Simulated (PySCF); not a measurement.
# Cl³⁺, Cl⁻, Cl: ionisation energies and electron affinity and excitation energies in aug-cc-pV(D+d)Z, part 2 of 3

Wanted: the ionisation energy and electron affinity and excitation energy of chlorine, up a ladder of methods.

PySCF 2.14.0; aug-cc-pV(D+d)Z, the non-relativistic Hamiltonian (point nucleus). The scripts are equivalent inputs of a driver's runs. The steps go on from the part before.

## Step 4: Cl⁻

#### UHF

input.py

```python
from pyscf import gto, scf, dft, mp, cc
import basis_set_exchange as bse
mol = gto.M(atom="Cl 0 0 0", charge=-1, spin=0, symmetry="D2h",
            basis=gto.basis.parse(bse.get_basis("aug-cc-pV(D+d)Z", elements=["Cl"], fmt="nwchem")))
mf = scf.UHF(mol)
mf.irrep_nelec = {'Ag': (3, 3), 'B1u': (2, 2), 'B2u': (2, 2), 'B3u': (2, 2)}
mf.kernel()
```

Standard output:

```text
damping factor = 0
level_shift factor = 0
DIIS = <class 'pyscf.scf.diis.CDIIS'>
diis_start_cycle = 1
diis_space = 10
diis_damp = 0
SCF conv_tol = 1e-09
SCF conv_tol_grad = None
number electrons alpha = 9  beta = 9
cycle= 1 E= -459.563644773656  delta_E= -2.7e-10  |g|= 3.41e-06  |ddm|= 6.15e-05
converged SCF energy = -459.563644773656  <S^2> = -2.4868996e-14  2S+1 = 1
```

CPU time 0.05 s on a shared host, the integrals not counted.

Orbital energies by shell (radii are means over both spins):

```csv
shell,electrons,mean orbital energy (eV),spread (eV),rms radius (bohr)
1s,2,-2843.8,0,0.106
2s,2,-278.41,0,0.481
2p,6,-209.46,0,0.452
3s,2,-19.978,0,1.74
3p,6,-4.096,0,2.26
```

⟨S²⟩ = 0.000, ⟨L²⟩ = 0.00.

#### LDA

input.py differs from the last one in:

```diff
@@ -4,3 +4,3 @@
             basis=gto.basis.parse(bse.get_basis("aug-cc-pV(D+d)Z", elements=["Cl"], fmt="nwchem")))
-mf = scf.UHF(mol)
+mf = dft.UKS(mol, xc="LDA,VWN")
 mf.irrep_nelec = {'Ag': (3, 3), 'B1u': (2, 2), 'B2u': (2, 2), 'B3u': (2, 2)}
```

Standard output:

```text
damping factor = 0
level_shift factor = 0
DIIS = <class 'pyscf.scf.diis.CDIIS'>
diis_start_cycle = 1
diis_space = 10
diis_damp = 0
SCF conv_tol = 1e-09
SCF conv_tol_grad = None
number electrons alpha = 9  beta = 9
XC functionals = LDA,VWN
    P. A. M. Dirac.,  Math. Proc. Cambridge Philos. Soc. 26, 376 (1930)
    F. Bloch.,  Z. Phys. 57, 545 (1929)
    S. H. Vosko, L. Wilk, and M. Nusair.,  Can. J. Phys. 58, 1200 (1980)
cycle= 1 E= -458.787353065026  delta_E= -0.0074  |g|= 0.0149  |ddm|= 0.345
cycle= 2 E= -458.787220071037  delta_E= 0.000133  |g|= 0.0184  |ddm|= 0.0549
cycle= 3 E= -458.787428946455  delta_E= -0.000209  |g|= 0.00366  |ddm|= 0.0454
cycle= 4 E= -458.787437982464  delta_E= -9.04e-06  |g|= 5.66e-05  |ddm|= 0.00779
cycle= 5 E= -458.787437985042  delta_E= -2.58e-09  |g|= 2.25e-06  |ddm|= 0.000119
cycle= 6 E= -458.787437985045  delta_E= -3.41e-12  |g|= 1.37e-08  |ddm|= 4.75e-06
converged SCF energy = -458.787437985045  <S^2> = -2.4868996e-14  2S+1 = 1
```

CPU time 0.11 s on a shared host, the integrals not counted.

At LDA the highest occupied level has a positive energy, so only the finite basis holds that electron; in a density functional this comes from self-interaction and does not mean that the real anion is unbound.

#### PBE

input.py differs from the last one in:

```diff
@@ -4,3 +4,3 @@
             basis=gto.basis.parse(bse.get_basis("aug-cc-pV(D+d)Z", elements=["Cl"], fmt="nwchem")))
-mf = dft.UKS(mol, xc="LDA,VWN")
+mf = dft.UKS(mol, xc="PBE")
 mf.irrep_nelec = {'Ag': (3, 3), 'B1u': (2, 2), 'B2u': (2, 2), 'B3u': (2, 2)}
```

Standard output:

```text
damping factor = 0
level_shift factor = 0
DIIS = <class 'pyscf.scf.diis.CDIIS'>
diis_start_cycle = 1
diis_space = 10
diis_damp = 0
SCF conv_tol = 1e-09
SCF conv_tol_grad = None
number electrons alpha = 9  beta = 9
XC functionals = PBE
    J. P. Perdew, K. Burke, and M. Ernzerhof.,  Phys. Rev. Lett. 77, 3865 (1996)
    J. P. Perdew, K. Burke, and M. Ernzerhof.,  Phys. Rev. Lett. 78, 1396 (1997)
    J. P. Perdew, K. Burke, and M. Ernzerhof.,  Phys. Rev. Lett. 77, 3865 (1996)
    J. P. Perdew, K. Burke, and M. Ernzerhof.,  Phys. Rev. Lett. 78, 1396 (1997)
cycle= 1 E= -460.08820548015  delta_E= -0.00521  |g|= 0.00762  |ddm|= 0.304
cycle= 2 E= -460.088179956654  delta_E= 2.55e-05  |g|= 0.00862  |ddm|= 0.0257
cycle= 3 E= -460.088227829425  delta_E= -4.79e-05  |g|= 0.00213  |ddm|= 0.0222
cycle= 4 E= -460.088230908366  delta_E= -3.08e-06  |g|= 8.83e-06  |ddm|= 0.00452
cycle= 5 E= -460.088230908423  delta_E= -5.64e-11  |g|= 5.58e-08  |ddm|= 1.85e-05
converged SCF energy = -460.088230908423  <S^2> = -2.6645353e-14  2S+1 = 1
```

CPU time 0.18 s on a shared host, the integrals not counted.

At PBE the highest occupied level has a positive energy, so only the finite basis holds that electron; in a density functional this comes from self-interaction and does not mean that the real anion is unbound.

#### PBE0

input.py differs from the last one in:

```diff
@@ -4,3 +4,3 @@
             basis=gto.basis.parse(bse.get_basis("aug-cc-pV(D+d)Z", elements=["Cl"], fmt="nwchem")))
-mf = dft.UKS(mol, xc="PBE")
+mf = dft.UKS(mol, xc="PBE0")
 mf.irrep_nelec = {'Ag': (3, 3), 'B1u': (2, 2), 'B2u': (2, 2), 'B3u': (2, 2)}
```

Standard output:

```text
damping factor = 0
level_shift factor = 0
DIIS = <class 'pyscf.scf.diis.CDIIS'>
diis_start_cycle = 1
diis_space = 10
diis_damp = 0
SCF conv_tol = 1e-09
SCF conv_tol_grad = None
number electrons alpha = 9  beta = 9
XC functionals = PBE0
    C. Adamo and V. Barone.,  J. Chem. Phys. 110, 6158 (1999)
    M. Ernzerhof and G. E. Scuseria.,  J. Chem. Phys. 110, 5029 (1999)
cycle= 1 E= -460.12579707664  delta_E= -0.00235  |g|= 0.00867  |ddm|= 0.193
cycle= 2 E= -460.125788577562  delta_E= 8.5e-06  |g|= 0.0113  |ddm|= 0.0421
cycle= 3 E= -460.125869359909  delta_E= -8.08e-05  |g|= 0.00088  |ddm|= 0.0226
cycle= 4 E= -460.125869849976  delta_E= -4.9e-07  |g|= 6.85e-05  |ddm|= 0.00191
cycle= 5 E= -460.125869852801  delta_E= -2.82e-09  |g|= 4.53e-07  |ddm|= 0.000168
cycle= 6 E= -460.125869852801  delta_E= -1.71e-13  |g|= 1.62e-08  |ddm|= 1.28e-06
converged SCF energy = -460.125869852801  <S^2> = -3.0198066e-14  2S+1 = 1
```

CPU time 0.21 s on a shared host, the integrals not counted.

#### r2SCAN

input.py differs from the last one in:

```diff
@@ -4,3 +4,3 @@
             basis=gto.basis.parse(bse.get_basis("aug-cc-pV(D+d)Z", elements=["Cl"], fmt="nwchem")))
-mf = dft.UKS(mol, xc="PBE0")
+mf = dft.UKS(mol, xc="R2SCAN")
 mf.irrep_nelec = {'Ag': (3, 3), 'B1u': (2, 2), 'B2u': (2, 2), 'B3u': (2, 2)}
```

Standard output:

```text
damping factor = 0
level_shift factor = 0
DIIS = <class 'pyscf.scf.diis.CDIIS'>
diis_start_cycle = 1
diis_space = 10
diis_damp = 0
SCF conv_tol = 1e-09
SCF conv_tol_grad = None
number electrons alpha = 9  beta = 9
XC functionals = R2SCAN
    J. W. Furness, A. D. Kaplan, J. Ning, J. P. Perdew, and J. Sun.,  J. Phys. Chem. Lett. 11, 8208-8215 (2020)
    J. W. Furness, A. D. Kaplan, J. Ning, J. P. Perdew, and J. Sun.,  J. Phys. Chem. Lett. 11, 9248-9248 (2020)
    J. W. Furness, A. D. Kaplan, J. Ning, J. P. Perdew, and J. Sun.,  J. Phys. Chem. Lett. 11, 8208-8215 (2020)
    J. W. Furness, A. D. Kaplan, J. Ning, J. P. Perdew, and J. Sun.,  J. Phys. Chem. Lett. 11, 9248-9248 (2020)
cycle= 1 E= -460.246327881569  delta_E= -0.00212  |g|= 0.00605  |ddm|= 0.172
cycle= 2 E= -460.246316554305  delta_E= 1.13e-05  |g|= 0.0083  |ddm|= 0.0288
cycle= 3 E= -460.246361785228  delta_E= -4.52e-05  |g|= 0.000433  |ddm|= 0.0172
cycle= 4 E= -460.246361880019  delta_E= -9.48e-08  |g|= 9.91e-05  |ddm|= 0.000713
cycle= 5 E= -460.24636188621  delta_E= -6.19e-09  |g|= 2.25e-07  |ddm|= 0.000231
cycle= 6 E= -460.24636188621  delta_E=    0  |g|= 1.95e-09  |ddm|= 6.53e-07
converged SCF energy = -460.24636188621  <S^2> = -2.6645353e-14  2S+1 = 1
```

CPU time 0.38 s on a shared host, the integrals not counted.

At r2SCAN the highest occupied level has a positive energy, so only the finite basis holds that electron; in a density functional this comes from self-interaction and does not mean that the real anion is unbound.

#### PW91

input.py differs from the last one in:

```diff
@@ -4,3 +4,3 @@
             basis=gto.basis.parse(bse.get_basis("aug-cc-pV(D+d)Z", elements=["Cl"], fmt="nwchem")))
-mf = dft.UKS(mol, xc="R2SCAN")
+mf = dft.UKS(mol, xc="PW91,PW91")
 mf.irrep_nelec = {'Ag': (3, 3), 'B1u': (2, 2), 'B2u': (2, 2), 'B3u': (2, 2)}
```

Standard output:

```text
damping factor = 0
level_shift factor = 0
DIIS = <class 'pyscf.scf.diis.CDIIS'>
diis_start_cycle = 1
diis_space = 10
diis_damp = 0
SCF conv_tol = 1e-09
SCF conv_tol_grad = None
number electrons alpha = 9  beta = 9
XC functionals = PW91,PW91
    J. P. Perdew. In P. Ziesche and H. Eschrig, editors, Proceedings of the 75. WE-Heraeus-Seminar and 21st Annual International Symposium on Electronic Structure of Solids, 11. Berlin, 1991. Akademie Verlag.
    J. P. Perdew, J. A. Chevary, S. H. Vosko, K. A. Jackson, M. R. Pederson, D. J. Singh, and C. Fiolhais.,  Phys. Rev. B 46, 6671 (1992)
    J. P. Perdew, J. A. Chevary, S. H. Vosko, K. A. Jackson, M. R. Pederson, D. J. Singh, and C. Fiolhais.,  Phys. Rev. B 48, 4978 (1993)
    J. P. Perdew. In P. Ziesche and H. Eschrig, editors, Proceedings of the 75. WE-Heraeus-Seminar and 21st Annual International Symposium on Electronic Structure of Solids, 11. Berlin, 1991. Akademie Verlag.
    J. P. Perdew, J. A. Chevary, S. H. Vosko, K. A. Jackson, M. R. Pederson, D. J. Singh, and C. Fiolhais.,  Phys. Rev. B 46, 6671 (1992)
    J. P. Perdew, J. A. Chevary, S. H. Vosko, K. A. Jackson, M. R. Pederson, D. J. Singh, and C. Fiolhais.,  Phys. Rev. B 48, 4978 (1993)
cycle= 1 E= -460.265337334319  delta_E= -0.0055  |g|= 0.00638  |ddm|= 0.336
cycle= 2 E= -460.265355550756  delta_E= -1.82e-05  |g|= 0.00524  |ddm|= 0.0304
cycle= 3 E= -460.2653705952  delta_E= -1.5e-05  |g|= 0.00339  |ddm|= 0.0177
cycle= 4 E= -460.265377919754  delta_E= -7.32e-06  |g|= 0.000312  |ddm|= 0.00669
cycle= 5 E= -460.265378003101  delta_E= -8.33e-08  |g|= 1.29e-06  |ddm|= 0.000655
cycle= 6 E= -460.265378003102  delta_E= -1.14e-12  |g|= 4.87e-08  |ddm|= 3.02e-06
converged SCF energy = -460.265378003102  <S^2> = -2.6645353e-14  2S+1 = 1
```

CPU time 0.22 s on a shared host, the integrals not counted.

At PW91 the highest occupied level has a positive energy, so only the finite basis holds that electron; in a density functional this comes from self-interaction and does not mean that the real anion is unbound.

#### MN15

input.py differs from the last one in:

```diff
@@ -4,3 +4,3 @@
             basis=gto.basis.parse(bse.get_basis("aug-cc-pV(D+d)Z", elements=["Cl"], fmt="nwchem")))
-mf = dft.UKS(mol, xc="PW91,PW91")
+mf = dft.UKS(mol, xc="MN15")
 mf.irrep_nelec = {'Ag': (3, 3), 'B1u': (2, 2), 'B2u': (2, 2), 'B3u': (2, 2)}
```

Standard output:

```text
damping factor = 0
level_shift factor = 0
DIIS = <class 'pyscf.scf.diis.CDIIS'>
diis_start_cycle = 1
diis_space = 10
diis_damp = 0
SCF conv_tol = 1e-09
SCF conv_tol_grad = None
number electrons alpha = 9  beta = 9
XC functionals = MN15
    H. S. Yu, X. He, S. L. Li, and D. G. Truhlar.,  Chem. Sci. 7, 5032-5051 (2016)
    H. S. Yu, X. He, S. L. Li, and D. G. Truhlar.,  Chem. Sci. 7, 5032-5051 (2016)
cycle= 1 E= -460.158698281563  delta_E= -0.00802  |g|= 0.0347  |ddm|= 0.405
cycle= 2 E= -460.158858708515  delta_E= -0.00016  |g|= 0.0397  |ddm|= 0.154
cycle= 3 E= -460.159714179046  delta_E= -0.000855  |g|= 0.00321  |ddm|= 0.0838
cycle= 4 E= -460.159721159318  delta_E= -6.98e-06  |g|= 0.000262  |ddm|= 0.0125
cycle= 5 E= -460.15972121252  delta_E= -5.32e-08  |g|= 1.88e-05  |ddm|= 0.00114
cycle= 6 E= -460.15972121274  delta_E= -2.2e-10  |g|= 2.79e-07  |ddm|= 5.86e-05
converged SCF energy = -460.15972121274  <S^2> = -2.6645353e-14  2S+1 = 1
```

CPU time 0.39 s on a shared host, the integrals not counted.

#### BHandHLYP

input.py differs from the last one in:

```diff
@@ -4,3 +4,3 @@
             basis=gto.basis.parse(bse.get_basis("aug-cc-pV(D+d)Z", elements=["Cl"], fmt="nwchem")))
-mf = dft.UKS(mol, xc="MN15")
+mf = dft.UKS(mol, xc="BHANDHLYP")
 mf.irrep_nelec = {'Ag': (3, 3), 'B1u': (2, 2), 'B2u': (2, 2), 'B3u': (2, 2)}
```

Standard output:

```text
damping factor = 0
level_shift factor = 0
DIIS = <class 'pyscf.scf.diis.CDIIS'>
diis_start_cycle = 1
diis_space = 10
diis_damp = 0
SCF conv_tol = 1e-09
SCF conv_tol_grad = None
number electrons alpha = 9  beta = 9
XC functionals = BHANDHLYP
    A. D. Becke.,  J. Chem. Phys. 98, 1372 (1993)
    Defined through Gaussian implementation.
cycle= 1 E= -460.28003319765  delta_E= -0.00155  |g|= 0.0105  |ddm|= 0.181
cycle= 2 E= -460.280075796128  delta_E= -4.26e-05  |g|= 0.0102  |ddm|= 0.0416
cycle= 3 E= -460.280135766557  delta_E= -6e-05  |g|= 0.000792  |ddm|= 0.0214
cycle= 4 E= -460.280136116772  delta_E= -3.5e-07  |g|= 3.2e-05  |ddm|= 0.00267
cycle= 5 E= -460.280136117434  delta_E= -6.62e-10  |g|= 1.04e-06  |ddm|= 7.91e-05
converged SCF energy = -460.280136117434  <S^2> = -2.8421709e-14  2S+1 = 1
```

CPU time 0.18 s on a shared host, the integrals not counted.

#### r2SCAN0

input.py differs from the last one in:

```diff
@@ -4,3 +4,3 @@
             basis=gto.basis.parse(bse.get_basis("aug-cc-pV(D+d)Z", elements=["Cl"], fmt="nwchem")))
-mf = dft.UKS(mol, xc="BHANDHLYP")
+mf = dft.UKS(mol, xc="HYB_MGGA_XC_R2SCAN0")
 mf.irrep_nelec = {'Ag': (3, 3), 'B1u': (2, 2), 'B2u': (2, 2), 'B3u': (2, 2)}
```

Standard output:

```text
damping factor = 0
level_shift factor = 0
DIIS = <class 'pyscf.scf.diis.CDIIS'>
diis_start_cycle = 1
diis_space = 10
diis_damp = 0
SCF conv_tol = 1e-09
SCF conv_tol_grad = None
number electrons alpha = 9  beta = 9
XC functionals = HYB_MGGA_XC_R2SCAN0
    M. Bursch, H. Neugebauer, S. Ehlert, and S. Grimme.,  J. Chem. Phys. 156, 134105 (2022)
cycle= 1 E= -460.244046572804  delta_E= -0.00116  |g|= 0.00854  |ddm|= 0.137
cycle= 2 E= -460.244057290084  delta_E= -1.07e-05  |g|= 0.00987  |ddm|= 0.0388
cycle= 3 E= -460.244115899333  delta_E= -5.86e-05  |g|= 0.000838  |ddm|= 0.0203
cycle= 4 E= -460.244116298416  delta_E= -3.99e-07  |g|= 7.19e-05  |ddm|= 0.00213
cycle= 5 E= -460.244116301351  delta_E= -2.94e-09  |g|= 1.87e-07  |ddm|= 0.000225
cycle= 6 E= -460.244116301351  delta_E= 1.71e-13  |g|= 5.45e-09  |ddm|= 6.62e-07
converged SCF energy = -460.244116301351  <S^2> = -2.8421709e-14  2S+1 = 1
```

CPU time 0.39 s on a shared host, the integrals not counted.

## Step 5: Cl⁻, continued

#### MP2 (valence)

input.py

```python
from pyscf import gto, scf, dft, mp, cc
import basis_set_exchange as bse
mol = gto.M(atom="Cl 0 0 0", charge=-1, spin=0, symmetry="D2h",
            basis=gto.basis.parse(bse.get_basis("aug-cc-pV(D+d)Z", elements=["Cl"], fmt="nwchem")))
mf = scf.UHF(mol)
mf.irrep_nelec = {'Ag': (3, 3), 'B1u': (2, 2), 'B2u': (2, 2), 'B3u': (2, 2)}
mf.kernel()
mp.UMP2(mf, frozen=5).kernel()
```

This step left no log, only its results.

It used 0.01 s of CPU time after the integrals (shared host).

With 8 electrons correlated, the MP2 correlation energy is -0.16291 hartree (-0.04441 same spin, -0.11850 opposite spin); the SCS form gives -0.15701. Largest pairs of shells: 3p-3p -0.1260, 3s-3p -0.0298, 3s-3s -0.0071.

Radial density 4πr²ρ of Cl⁻ at UHF:

| r (bohr) | density |
| --- | --- |
| 0.00127 | 0.0620 |
| 0.00213 | 0.171 |
| 0.00358 | 0.459 |
| 0.00603 | 1.20 |
| 0.0101 | 2.94 |
| 0.0171 | 6.60 |
| 0.0287 | 12.6 |
| 0.0482 | 18.6 |
| 0.0811 | 18.5 |
| 0.136 | 13.5 |
| 0.230 | 16.8 |
| 0.386 | 17.9 |
| 0.650 | 6.17 |
| 1.09 | 4.12 |
| 1.84 | 3.88 |
| 3.09 | 0.990 |
| 5.20 | 0.0742 |
| 8.74 | 0.00182 |

[end of part 2 of 3]
